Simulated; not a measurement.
Q: InSb (zinc blende, F-43m) is relaxed with DFT-r²SCAN with PAW potentials. What lattice parameters of the conventional cell result?

A: a = 6.556 Å.

Q: Is it a metal or does it have a gap at this level?

A: Almost no gap at this level. At Γ the valence-band top (−0.031 eV from the Fermi level) lies just below the conduction-band bottom (−0.007 eV). That separation is smaller than the 0.05 eV Gaussian smearing, so the run counts as a metal.

Measured, for comparison: gap (eV) 0.26 [E0, Γ; static lattice; as given in arXiv:2302.06325] against 0.00 (as counted with that smearing); a (Å) 6.468 [static lattice; 0 K; as given in Daniel Mejia-Rodriguez, S. B. Trickey, Physical review. B. (2018), arXiv:1807.09216] against 6.556. The calculation is for a static lattice.

The cell was relaxed with r²SCAN under the symmetry of its start. Scalar-relativistic: spin–orbit coupling is off unless named, which matters more the heavier the elements.

Potentials: the later of the program's two PAW sets.
